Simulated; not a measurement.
### Question
Pb (fcc (Cu type), space group No. 225) is relaxed with PBE+D3(BJ) (plane waves, PAW). What lattice parameters of the conventional cell result?

### Answer
a = 4.959 Å.

Measured, for comparison: a (Å) 4.902 [static lattice; 0 K; as given in Gábor I. Csonka, John P. Perdew, Adrienn Ruzsinszky et al., Physical Review B (2009), arXiv:0903.4037] against 4.959. The calculation is for a static lattice.

Space group Fm-3m (fcc (Cu type)). Symmetry was held in the PBE+D3(BJ) relaxation. The pairwise dispersion correction was not fitted to metals. Scalar-relativistic: spin–orbit coupling is off unless named, which matters more the heavier the elements.

Potentials: the earlier of the program's two PAW sets.
